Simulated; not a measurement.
Chalcopyrite CuGaS₂, treated with dielectric-dependent PBE hybrid (plane waves, PAW).

Numerical settings: plane-wave cutoff 460 eV, 6×6×6 k mesh, Fermi–Dirac smearing 0.01 eV, no spin polarisation, scalar-relativistic PAW data made under PBE.

Cell (measured lattice):

```yaml
crystal:
  lattice:
    - [-2.67560, 2.67560, 5.23900]
    - [2.67560, -2.67560, 5.23900]
    - [2.67560, 2.67560, -5.23900]
  atoms:
    - { symbol: Ga, position: [0.50000, 0.50000, 0.00000] }
    - { symbol: Ga, position: [0.25000, 0.75000, 0.50000] }
    - { symbol: Cu, position: [0.00000, 0.00000, 0.00000] }
    - { symbol: Cu, position: [0.75000, 0.25000, 0.50000] }
    - { symbol: S, position: [0.87500, 0.87867, 0.50367] }
    - { symbol: S, position: [0.12133, 0.62500, 0.99633] }
    - { symbol: S, position: [0.37500, 0.37133, 0.49633] }
    - { symbol: S, position: [0.62867, 0.12500, 0.00367] }
```

Predict the band gap.


- band gap: 1.58 eV (on the SCF k mesh) (direct)

Measured, for comparison: band gap 2.5 eV (temperature not stated, no zero-point or thermal correction, direct or pseudo-direct at Γ; as tabulated in Ghosh et al. (2024), arXiv:2401.16805).

Note: cell and atoms aren't relaxed at this level (largest force component 0.29 eV/Å, pressure 0.9 GPa).

Spin–orbit coupling is not included.

The computed numbers hold no vibrational or temperature effects.
